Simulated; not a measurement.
# BSiNH (quartet): correlated methods under varied settings at a displaced geometry (v1)

Aim: run BSiNH (quartet) at one geometry under a spread of methods and options, and see what each costs and gives.

Program: an electronic-structure code, Gaussian basis. Level of theory: the settings change from run to run. These are calculated values, not measurements.

23 further runs of the same task are left out: 12 that didn't finish, 11 set aside as unsound or not needed.

**1. The system**

The geometry is a PBE0/def2-TZVP stationary point (not a proven minimum) with its atoms shifted at random (size 0.040 Å).

4 atoms, charge 0, spin multiplicity 4.

Atoms are counted from 1 here; the program's logs count them from 0.

Bond lengths: N1–B2 1.334 Å, B2–Si3 1.972 Å, Si3–H4 1.420 Å. Angles: N1–B2–Si3 178.3°, B2–Si3–H4 123.5°.

**2. CCSDT on ROHF/STO-3G**

The input, in.yaml:

```yaml
crystal:
  periodic: [false, false, false]
  atoms:
    - {symbol: N, position_ang: [-0.023346, 0.032809, 2.066036]}
    - {symbol: B, position_ang: [-0.024179, 0.009466, 0.731917]}
    - {symbol: Si, position_ang: [0.023785, -0.059129, -1.237961]}
    - {symbol: H, position_ang: [-0.078992, 1.090133, -2.065952]}
basis:
  gaussian: {orbitals: STO-3G}
magnetization: {spin_polarized: false, initial_magnetization: 3}
correlation: {method: ccsdt, electrons: valence, diis_vectors: 2}
```

On the command line:

```
$ dft run in.yaml --threads 1 --pin off --events-out ev --progress --plain --max-ram 2393MiB
```

What it wrote:

```text
Functional definition: HF
  name "HF"
  cite "Fock, Z. Phys. 61, 126 (1930) doi:10.1007/BF01340294"
  parent pbe
  exchange = exact_x
  correlation = 0
336 factors; integrals over basis functions are off by at most 3.9e-8 eV
mean field evaluation 1: about -9905.1986 eV, gradient 2.1e1 eV
mean field evaluation 2: about -9905.2189 eV, gradient 2.1e1 eV
mean field evaluation 4: about -9908.0243 eV, gradient 2.9e0 eV
mean field evaluation 8: about -9908.1492 eV, gradient 9.7e-2 eV
mean field evaluation 16: about -9908.1474 eV, gradient 7.5e-3 eV
mean field evaluation 32: about -9908.0121 eV, gradient 2.9e0 eV
mean field evaluation 64: about -9908.2250 eV, gradient 8.4e-1 eV
mean field evaluation 96: about -9907.5826 eV, gradient 4.0e0 eV
mean field evaluation 128: about -9902.2492 eV, gradient 2.0e0 eV
mean field evaluation 160: about -9907.0593 eV, gradient 6.0e-1 eV
mean field evaluation 192: about -9908.2339 eV, gradient 2.4e-4 eV
mean field evaluation 224: about -9904.5399 eV, gradient 6.0e0 eV
mean field evaluation 256: about -9908.2361 eV, gradient 1.7e-1 eV
mean field evaluation 288: about -9903.5919 eV, gradient 2.2e0 eV
mean field -9908.23385697 eV, -364.1208782015 hartree, gradient 1.9e-6 eV, S^2 3.750000; 10 other end points of the search recorded, 0 dependent functions left out
mean field evaluation 320: about -9908.5018 eV, gradient 8.9e-2 eV
mean field evaluation 352: about -9907.8369 eV, gradient 3.7e0 eV
mean field evaluation 384: about -9908.5076 eV, gradient 2.4e-2 eV
determinant -9908.23385697 eV, -364.1208782015 hartree, with singles and doubles -9912.03540335 eV, -364.2605824541 hartree
determinant -9908.14727726 eV, -364.1176964558 hartree, with singles and doubles -9911.97155074 eV, -364.2582359140 hartree
determinant -9907.00338288 eV, -364.0756591128 hartree, with singles and doubles -9911.54592849 eV, -364.2425945850 hartree
determinant -9908.23385697 eV, -364.1208782015 hartree, with singles and doubles -9912.03850979 eV, -364.2606966138 hartree
determinant -9908.14727726 eV, -364.1176964558 hartree, with singles and doubles -9911.97857124 eV, -364.2584939128 hartree
determinant -9907.00338288 eV, -364.0756591128 hartree, with singles and doubles -9911.53000218 eV, -364.2420093039 hartree
mean field evaluation 416: about -9908.2339 eV, gradient 2.3e-6 eV
7 core orbitals not correlated: weight in the atoms' cores, before any rotation towards them, 0.999 or more for the frozen orbitals, at most 0.000 for the correlated occupied ones
reference -9908.23385697 eV, -364.1208782015 hartree; 8, 5 occupied and 5, 8 virtual orbitals, 336 factors
second order -3.01616948 eV of doubles, -0.02091225 eV of singles
cycle   1  -3.41823778 eV  change   -3.8e-1 eV  update   1.0e-1
cycle   2  -3.71932989 eV  change   -3.0e-1 eV  update   4.6e-2
cycle   3  -3.92117477 eV  change   -2.0e-1 eV  update   2.6e-2
cycle   4  -3.94293555 eV  change   -2.2e-2 eV  update   1.1e-2
cycle   5  -3.95799491 eV  change   -1.5e-2 eV  update   7.5e-3
cycle   6  -3.96288876 eV  change   -4.9e-3 eV  update   4.9e-3
cycle   7  -3.96352864 eV  change   -6.4e-4 eV  update   3.2e-3
cycle   8  -3.96185083 eV  change    1.7e-3 eV  update   2.1e-3
cycle   9  -3.96130720 eV  change    5.4e-4 eV  update   1.4e-3
cycle  10  -3.96080622 eV  change    5.0e-4 eV  update   9.1e-4
cycle  11  -3.96035575 eV  change    4.5e-4 eV  update   6.9e-4
cycle  12  -3.96017561 eV  change    1.8e-4 eV  update   5.8e-4
cycle  13  -3.96000799 eV  change    1.7e-4 eV  update   5.2e-4
cycle  14  -3.95984900 eV  change    1.6e-4 eV  update   4.9e-4
cycle  15  -3.95969789 eV  change    1.5e-4 eV  update   4.5e-4
cycle  16  -3.95958067 eV  change    1.2e-4 eV  update   4.2e-4
cycle  17  -3.95946500 eV  change    1.2e-4 eV  update   3.8e-4
cycle  18  -3.95943028 eV  change    3.5e-5 eV  update   3.4e-4
cycle  19  -3.95943355 eV  change   -3.3e-6 eV  update   3.0e-4
cycle  20  -3.95949077 eV  change   -5.7e-5 eV  update   2.6e-4
cycle  21  -3.95956225 eV  change   -7.1e-5 eV  update   2.3e-4
cycle  22  -3.95964011 eV  change   -7.8e-5 eV  update   1.9e-4
cycle  23  -3.95970765 eV  change   -6.8e-5 eV  update   1.7e-4
cycle  24  -3.95976054 eV  change   -5.3e-5 eV  update   1.6e-4
cycle  25  -3.95979650 eV  change   -3.6e-5 eV  update   1.5e-4
cycle  26  -3.95982384 eV  change   -2.7e-5 eV  update   1.5e-4
cycle  27  -3.95984573 eV  change   -2.2e-5 eV  update   1.4e-4
cycle  28  -3.95986641 eV  change   -2.1e-5 eV  update   1.4e-4
cycle  29  -3.95988611 eV  change   -2.0e-5 eV  update   1.4e-4
cycle  30  -3.95991075 eV  change   -2.5e-5 eV  update   1.4e-4
cycle  31  -3.95994058 eV  change   -3.0e-5 eV  update   1.4e-4
cycle  32  -3.95997917 eV  change   -3.9e-5 eV  update   1.3e-4
cycle  33  -3.96002082 eV  change   -4.2e-5 eV  update   1.3e-4
cycle  34  -3.96006423 eV  change   -4.3e-5 eV  update   1.2e-4
cycle  35  -3.96008933 eV  change   -2.5e-5 eV  update   1.0e-4
cycle  36  -3.96009110 eV  change   -1.8e-6 eV  update   8.9e-5
cycle  37  -3.96006916 eV  change    2.2e-5 eV  update   7.2e-5
cycle  38  -3.96004383 eV  change    2.5e-5 eV  update   5.9e-5
cycle  39  -3.96001603 eV  change    2.8e-5 eV  update   4.8e-5
cycle  40  -3.95999271 eV  change    2.3e-5 eV  update   4.1e-5
cycle  41  -3.95997353 eV  change    1.9e-5 eV  update   3.6e-5
cycle  42  -3.95996074 eV  change    1.3e-5 eV  update   3.4e-5
cycle  43  -3.95995021 eV  change    1.1e-5 eV  update   3.2e-5
cycle  44  -3.95994160 eV  change    8.6e-6 eV  update   3.1e-5
cycle  45  -3.95993475 eV  change    6.9e-6 eV  update   3.0e-5
cycle  46  -3.95992897 eV  change    5.8e-6 eV  update   3.0e-5
cycle  47  -3.95992254 eV  change    6.4e-6 eV  update   2.9e-5
cycle  48  -3.95991821 eV  change    4.3e-6 eV  update   2.9e-5
cycle  49  -3.95991476 eV  change    3.4e-6 eV  update   2.8e-5
cycle  50  -3.95991459 eV  change    1.8e-7 eV  update   2.7e-5
cycle  51  -3.95991689 eV  change   -2.3e-6 eV  update   2.6e-5
cycle  52  -3.95992213 eV  change   -5.2e-6 eV  update   2.5e-5
cycle  53  -3.95992798 eV  change   -5.9e-6 eV  update   2.5e-5
cycle  54  -3.95993338 eV  change   -5.4e-6 eV  update   2.4e-5
cycle  55  -3.95993746 eV  change   -4.1e-6 eV  update   2.4e-5
cycle  56  -3.95994156 eV  change   -4.1e-6 eV  update   2.3e-5
cycle  57  -3.95994450 eV  change   -2.9e-6 eV  update   2.3e-5
cycle  58  -3.95994793 eV  change   -3.4e-6 eV  update   2.3e-5
cycle  59  -3.95995124 eV  change   -3.3e-6 eV  update   2.3e-5
cycle  60  -3.95995425 eV  change   -3.0e-6 eV  update   2.3e-5
cycle  61  -3.95995707 eV  change   -2.8e-6 eV  update   2.3e-5
cycle  62  -3.95996030 eV  change   -3.2e-6 eV  update   2.2e-5
cycle  63  -3.95996173 eV  change   -1.4e-6 eV  update   2.2e-5
cycle  64  -3.95996149 eV  change    2.3e-7 eV  update   2.1e-5
cycle  65  -3.95995866 eV  change    2.8e-6 eV  update   2.0e-5
cycle  66  -3.95995496 eV  change    3.7e-6 eV  update   1.9e-5
cycle  67  -3.95995019 eV  change    4.8e-6 eV  update   1.9e-5
cycle  68  -3.95994589 eV  change    4.3e-6 eV  update   1.8e-5
cycle  69  -3.95994158 eV  change    4.3e-6 eV  update   1.7e-5
cycle  70  -3.95993763 eV  change    3.9e-6 eV  update   1.7e-5
cycle  71  -3.95993335 eV  change    4.3e-6 eV  update   1.6e-5
cycle  72  -3.95993013 eV  change    3.2e-6 eV  update   1.6e-5
cycle  73  -3.95992679 eV  change    3.3e-6 eV  update   1.5e-5
cycle  74  -3.95992484 eV  change    2.0e-6 eV  update   1.5e-5
cycle  75  -3.95992361 eV  change    1.2e-6 eV  update   1.4e-5
cycle  76  -3.95992336 eV  change    2.4e-7 eV  update   1.4e-5
cycle  77  -3.95992354 eV  change   -1.8e-7 eV  update   1.3e-5
cycle  78  -3.95992402 eV  change   -4.8e-7 eV  update   1.3e-5
cycle  79  -3.95992413 eV  change   -1.1e-7 eV  update   1.3e-5
cycle  80  -3.95992465 eV  change   -5.2e-7 eV  update   1.3e-5
cycle  81  -3.95992473 eV  change   -7.8e-8 eV  update   1.2e-5
cycle  82  -3.95992464 eV  change    8.8e-8 eV  update   1.2e-5
cycle  83  -3.95992431 eV  change    3.4e-7 eV  update   1.2e-5
cycle  84  -3.95992384 eV  change    4.7e-7 eV  update   1.2e-5
cycle  85  -3.95992328 eV  change    5.6e-7 eV  update   1.2e-5
cycle  86  -3.95992271 eV  change    5.7e-7 eV  update   1.2e-5
cycle  87  -3.95992207 eV  change    6.4e-7 eV  update   1.2e-5
cycle  88  -3.95992141 eV  change    6.5e-7 eV  update   1.2e-5
cycle  89  -3.95992060 eV  change    8.1e-7 eV  update   1.2e-5
cycle  90  -3.95992021 eV  change    3.9e-7 eV  update   1.1e-5
cycle  91  -3.95991979 eV  change    4.2e-7 eV  update   1.1e-5
cycle  92  -3.95991945 eV  change    3.4e-7 eV  update   1.1e-5
cycle  93  -3.95991906 eV  change    3.9e-7 eV  update   1.1e-5
cycle  94  -3.95991879 eV  change    2.6e-7 eV  update   1.1e-5
cycle  95  -3.95991877 eV  change    2.5e-8 eV  update   1.1e-5
cycle  96  -3.95991869 eV  change    8.1e-8 eV  update   1.1e-5
cycle  97  -3.95991854 eV  change    1.5e-7 eV  update   1.1e-5
cycle  98  -3.95991891 eV  change   -3.7e-7 eV  update   1.1e-5
cycle  99  -3.95991913 eV  change   -2.1e-7 eV  update   1.1e-5
cycle 100  -3.95991914 eV  change   -1.3e-8 eV  update   1.1e-5
cycle 101  -3.95991952 eV  change   -3.8e-7 eV  update   1.1e-5
cycle 102  -3.95991985 eV  change   -3.3e-7 eV  update   1.0e-5
cycle 103  -3.95992005 eV  change   -2.0e-7 eV  update   1.0e-5
cycle 104  -3.95992068 eV  change   -6.4e-7 eV  update   1.0e-5
cycle 105  -3.95992076 eV  change   -8.1e-8 eV  update   1.0e-5
cycle 106  -3.95992103 eV  change   -2.7e-7 eV  update   9.8e-6
cycle 107  -3.95992157 eV  change   -5.4e-7 eV  update   9.5e-6
cycle 108  -3.95992224 eV  change   -6.7e-7 eV  update   9.3e-6
cycle 109  -3.95992274 eV  change   -4.9e-7 eV  update   9.1e-6
cycle 110  -3.95992356 eV  change   -8.3e-7 eV  update   8.8e-6
cycle 111  -3.95992410 eV  change   -5.4e-7 eV  update   8.6e-6
cycle 112  -3.95992498 eV  change   -8.7e-7 eV  update   8.3e-6
cycle 113  -3.95992569 eV  change   -7.1e-7 eV  update   8.1e-6
cycle 114  -3.95992661 eV  change   -9.2e-7 eV  update   7.9e-6
cycle 115  -3.95992729 eV  change   -6.8e-7 eV  update   7.7e-6
cycle 116  -3.95992812 eV  change   -8.3e-7 eV  update   7.5e-6
cycle 117  -3.95992888 eV  change   -7.7e-7 eV  update   7.3e-6
cycle 118  -3.95992947 eV  change   -5.9e-7 eV  update   7.2e-6
cycle 119  -3.95992994 eV  change   -4.8e-7 eV  update   7.1e-6
cycle 120  -3.95993050 eV  change   -5.6e-7 eV  update   7.0e-6
cycle 121  -3.95993085 eV  change   -3.5e-7 eV  update   6.9e-6
cycle 122  -3.95993134 eV  change   -4.9e-7 eV  update   6.8e-6
cycle 123  -3.95993142 eV  change   -7.8e-8 eV  update   6.8e-6
cycle 124  -3.95993166 eV  change   -2.4e-7 eV  update   6.7e-6
cycle 125  -3.95993197 eV  change   -3.1e-7 eV  update   6.7e-6
cycle 126  -3.95993203 eV  change   -6.3e-8 eV  update   6.6e-6
cycle 127  -3.95993231 eV  change   -2.8e-7 eV  update   6.6e-6
cycle 128  -3.95993244 eV  change   -1.4e-7 eV  update   6.5e-6
cycle 129  -3.95993256 eV  change   -1.1e-7 eV  update   6.5e-6
cycle 130  -3.95993270 eV  change   -1.4e-7 eV  update   6.5e-6
cycle 131  -3.95993278 eV  change   -8.4e-8 eV  update   6.4e-6
cycle 132  -3.95993293 eV  change   -1.5e-7 eV  update   6.4e-6
cycle 133  -3.95993297 eV  change   -4.5e-8 eV  update   6.4e-6
cycle 134  -3.95993304 eV  change   -6.7e-8 eV  update   6.3e-6
cycle 135  -3.95993313 eV  change   -8.8e-8 eV  update   6.3e-6
cycle 136  -3.95993317 eV  change   -4.7e-8 eV  update   6.3e-6
cycle 137  -3.95993308 eV  change    9.0e-8 eV  update   6.2e-6
cycle 138  -3.95993321 eV  change   -1.2e-7 eV  update   6.2e-6
cycle 139  -3.95993308 eV  change    1.3e-7 eV  update   6.1e-6
cycle 140  -3.95993305 eV  change    2.9e-8 eV  update   6.0e-6
cycle 141  -3.95993312 eV  change   -7.1e-8 eV  update   6.0e-6
cycle 142  -3.95993293 eV  change    1.9e-7 eV  update   5.9e-6
cycle 143  -3.95993273 eV  change    2.0e-7 eV  update   5.8e-6
cycle 144  -3.95993231 eV  change    4.2e-7 eV  update   5.7e-6
cycle 145  -3.95993218 eV  change    1.3e-7 eV  update   5.6e-6
cycle 146  -3.95993178 eV  change    4.0e-7 eV  update   5.4e-6
cycle 147  -3.95993132 eV  change    4.6e-7 eV  update   5.3e-6
cycle 148  -3.95993119 eV  change    1.3e-7 eV  update   5.2e-6
cycle 149  -3.95993061 eV  change    5.8e-7 eV  update   5.0e-6
cycle 150  -3.95993010 eV  change    5.1e-7 eV  update   4.9e-6
cycle 151  -3.95992951 eV  change    5.9e-7 eV  update   4.7e-6
cycle 152  -3.95992931 eV  change    2.0e-7 eV  update   4.6e-6
cycle 153  -3.95992883 eV  change    4.7e-7 eV  update   4.5e-6
cycle 154  -3.95992858 eV  change    2.6e-7 eV  update   4.4e-6
cycle 155  -3.95992820 eV  change    3.7e-7 eV  update   4.3e-6
cycle 156  -3.95992774 eV  change    4.6e-7 eV  update   4.2e-6
cycle 157  -3.95992735 eV  change    3.9e-7 eV  update   4.1e-6
cycle 158  -3.95992708 eV  change    2.7e-7 eV  update   4.0e-6
cycle 159  -3.95992687 eV  change    2.1e-7 eV  update   4.0e-6
cycle 160  -3.95992668 eV  change    1.9e-7 eV  update   3.9e-6
cycle 161  -3.95992618 eV  change    5.0e-7 eV  update   3.9e-6
cycle 162  -3.95992623 eV  change   -5.4e-8 eV  update   3.9e-6
cycle 163  -3.95992597 eV  change    2.6e-7 eV  update   3.8e-6
cycle 164  -3.95992590 eV  change    6.5e-8 eV  update   3.8e-6
cycle 165  -3.95992571 eV  change    1.9e-7 eV  update   3.8e-6
cycle 166  -3.95992570 eV  change    1.3e-8 eV  update   3.7e-6
cycle 167  -3.95992567 eV  change    2.7e-8 eV  update   3.7e-6
cycle 168  -3.95992555 eV  change    1.3e-7 eV  update   3.7e-6
cycle 169  -3.95992545 eV  change    9.5e-8 eV  update   3.7e-6
cycle 170  -3.95992526 eV  change    1.9e-7 eV  update   3.7e-6
cycle 171  -3.95992529 eV  change   -3.2e-8 eV  update   3.7e-6
cycle 172  -3.95992534 eV  change   -5.2e-8 eV  update   3.6e-6
cycle 173  -3.95992538 eV  change   -3.9e-8 eV  update   3.6e-6
cycle 174  -3.95992528 eV  change    1.0e-7 eV  update   3.6e-6
cycle 175  -3.95992519 eV  change    9.0e-8 eV  update   3.6e-6
cycle 176  -3.95992519 eV  change   -4.9e-9 eV  update   3.5e-6
cycle 177  -3.95992518 eV  change    7.2e-9 eV  update   3.5e-6
cycle 178  -3.95992518 eV  change    7.5e-9 eV  update   3.5e-6
cycle 179  -3.95992501 eV  change    1.7e-7 eV  update   3.4e-6
cycle 180  -3.95992516 eV  change   -1.5e-7 eV  update   3.4e-6
cycle 181  -3.95992527 eV  change   -1.2e-7 eV  update   3.3e-6
cycle 182  -3.95992553 eV  change   -2.6e-7 eV  update   3.3e-6
cycle 183  -3.95992577 eV  change   -2.4e-7 eV  update   3.2e-6
cycle 184  -3.95992606 eV  change   -2.8e-7 eV  update   3.1e-6
cycle 185  -3.95992619 eV  change   -1.3e-7 eV  update   3.1e-6
cycle 186  -3.95992626 eV  change   -7.8e-8 eV  update   3.0e-6
cycle 187  -3.95992629 eV  change   -2.6e-8 eV  update   2.9e-6
cycle 188  -3.95992641 eV  change   -1.2e-7 eV  update   2.8e-6
cycle 189  -3.95992676 eV  change   -3.5e-7 eV  update   2.8e-6
cycle 190  -3.95992719 eV  change   -4.3e-7 eV  update   2.7e-6
cycle 191  -3.95992729 eV  change   -9.5e-8 eV  update   2.6e-6
cycle 192  -3.95992774 eV  change   -4.5e-7 eV  update   2.5e-6
cycle 193  -3.95992768 eV  change    6.0e-8 eV  update   2.5e-6
cycle 194  -3.95992800 eV  change   -3.2e-7 eV  update   2.4e-6
cycle 195  -3.95992838 eV  change   -3.7e-7 eV  update   2.4e-6
cycle 196  -3.95992844 eV  change   -6.4e-8 eV  update   2.3e-6
cycle 197  -3.95992841 eV  change    2.6e-8 eV  update   2.3e-6
cycle 198  -3.95992860 eV  change   -1.9e-7 eV  update   2.3e-6
cycle 199  -3.95992878 eV  change   -1.8e-7 eV  update   2.2e-6
cycle 200  -3.95992892 eV  change   -1.5e-7 eV  update   2.2e-6
cycle 201  -3.95992900 eV  change   -7.6e-8 eV  update   2.2e-6
cycle 202  -3.95992917 eV  change   -1.7e-7 eV  update   2.2e-6
cycle 203  -3.95992925 eV  change   -8.0e-8 eV  update   2.1e-6
cycle 204  -3.95992922 eV  change    2.7e-8 eV  update   2.1e-6
cycle 205  -3.95992928 eV  change   -5.7e-8 eV  update   2.1e-6
cycle 206  -3.95992936 eV  change   -8.3e-8 eV  update   2.1e-6
cycle 207  -3.95992955 eV  change   -1.9e-7 eV  update   2.1e-6
cycle 208  -3.95992984 eV  change   -2.8e-7 eV  update   2.1e-6
cycle 209  -3.95992973 eV  change    1.0e-7 eV  update   2.1e-6
cycle 210  -3.95992964 eV  change    9.9e-8 eV  update   2.1e-6
cycle 211  -3.95992955 eV  change    8.7e-8 eV  update   2.0e-6
cycle 212  -3.95992962 eV  change   -7.1e-8 eV  update   2.0e-6
cycle 213  -3.95992960 eV  change    1.9e-8 eV  update   2.0e-6
cycle 214  -3.95992950 eV  change    1.0e-7 eV  update   2.0e-6
cycle 215  -3.95992954 eV  change   -4.4e-8 eV  update   2.0e-6
cycle 216  -3.95992959 eV  change   -5.2e-8 eV  update   1.9e-6
cycle 217  -3.95992986 eV  change   -2.7e-7 eV  update   1.9e-6
cycle 218  -3.95992987 eV  change   -6.0e-9 eV  update   1.9e-6
cycle 219  -3.95992955 eV  change    3.2e-7 eV  update   1.9e-6
cycle 220  -3.95992926 eV  change    2.9e-7 eV  update   1.8e-6
cycle 221  -3.95992914 eV  change    1.3e-7 eV  update   1.8e-6
cycle 222  -3.95992915 eV  change   -1.5e-8 eV  update   1.7e-6
cycle 223  -3.95992906 eV  change    8.9e-8 eV  update   1.7e-6
cycle 224  -3.95992888 eV  change    1.8e-7 eV  update   1.6e-6
cycle 225  -3.95992888 eV  change    3.6e-9 eV  update   1.6e-6
Total energy: -9912.19378584 eV, -364.2664029035 hartree
```

Run time: 3.4 s. Hardware: 1 thread of Arm Neoverse V2, shared host.

From the report: correlation -3.9599 eV; T1 0.025; largest double amplitude 0.11.

**3. CASCI(5,6)/STO-3G**

Changes to in.yaml since step 2:

```diff
@@ -10,2 +10,2 @@
 magnetization: {spin_polarized: false, initial_magnetization: 3}
-correlation: {method: ccsdt, electrons: valence, diis_vectors: 2}
+correlation: {active_space: {window: {electrons: 5, orbitals: 6}, fixed_orbitals: true, states: [{multiplicity: 4, weights: [1, 0.5]}, {multiplicity: 6, weights: [1]}], root: 0}}
```

Same command.

What it wrote:

```text
Functional definition: HF
  name "HF"
  cite "Fock, Z. Phys. 61, 126 (1930) doi:10.1007/BF01340294"
  parent pbe
  exchange = exact_x
  correlation = 0
336 factors; integrals over basis functions are off by at most 3.9e-8 eV
mean field evaluation 1: about -9905.1986 eV, gradient 2.1e1 eV
mean field evaluation 2: about -9905.2189 eV, gradient 2.1e1 eV
mean field evaluation 4: about -9908.0243 eV, gradient 2.9e0 eV
mean field evaluation 8: about -9908.1492 eV, gradient 9.7e-2 eV
mean field evaluation 16: about -9908.1474 eV, gradient 7.5e-3 eV
mean field evaluation 32: about -9908.2250 eV, gradient 8.4e-1 eV
mean field evaluation 64: about -9907.5826 eV, gradient 4.0e0 eV
mean field -9908.23385697 eV, -364.1208782015 hartree, gradient 1.9e-6 eV, S^2 3.750000; 7 other end points of the search recorded, 0 dependent functions left out
reference -9908.23385697 eV, -364.1208782015 hartree; 15, 12 occupied and 5, 8 virtual orbitals, 336 factors
state -9909.51744558 eV, -364.1680492127 hartree
state -9909.43457153 eV, -364.1650036476 hartree
state -9903.94520980 eV, -363.9632733249 hartree
Total energy: -9909.51744558 eV, -364.1680492127 hartree
```

Run time: 0.21 s. Hardware: 1 thread of Arm Neoverse V2, shared host.

From the report: 90 determinants; active occupations (of the averaged states) 1.34, 1.17, 1.00, 1.00, 0.43, 0.06.

**4. CASSCF(5,7)/STO-3G**

Changes to in.yaml since step 3:

```diff
@@ -10,2 +10,2 @@
 magnetization: {spin_polarized: false, initial_magnetization: 3}
-correlation: {active_space: {window: {electrons: 5, orbitals: 6}, fixed_orbitals: true, states: [{multiplicity: 4, weights: [1, 0.5]}, {multiplicity: 6, weights: [1]}], root: 0}}
+correlation: {active_space: {window: {electrons: 5, orbitals: 7}}}
```

Same command.

What it wrote:

```text
Functional definition: HF
  name "HF"
  cite "Fock, Z. Phys. 61, 126 (1930) doi:10.1007/BF01340294"
  parent pbe
  exchange = exact_x
  correlation = 0
239 factors; integrals over basis functions are off by at most 3.4e-5 eV
mean field evaluation 1: about -9905.1960 eV, gradient 2.1e1 eV
mean field evaluation 2: about -9905.2188 eV, gradient 2.1e1 eV
mean field evaluation 4: about -9908.0242 eV, gradient 2.9e0 eV
mean field evaluation 8: about -9908.1491 eV, gradient 9.7e-2 eV
mean field evaluation 16: about -9908.1473 eV, gradient 7.5e-3 eV
mean field evaluation 32: about -9908.2249 eV, gradient 8.4e-1 eV
mean field evaluation 64: about -9907.5826 eV, gradient 4.0e0 eV
mean field -9908.23375962 eV, -364.1208746241 hartree, gradient 2.0e-6 eV, S^2 3.750000; 7 other end points of the search recorded, 0 dependent functions left out
reference -9908.23375962 eV, -364.1208746241 hartree; 15, 12 occupied and 5, 8 virtual orbitals, 239 factors
state -9909.78063247 eV, -364.1777211526 hartree
Total energy: -9909.78063247 eV, -364.1777211526 hartree
```

Run time: 0.72 s. Hardware: 1 thread of Arm Neoverse V2, shared host.

From the report: 245 determinants; active occupations 1.89, 1.00, 1.00, 0.98, 0.10, 0.02, 0.00.

[end of part 1 of 2]
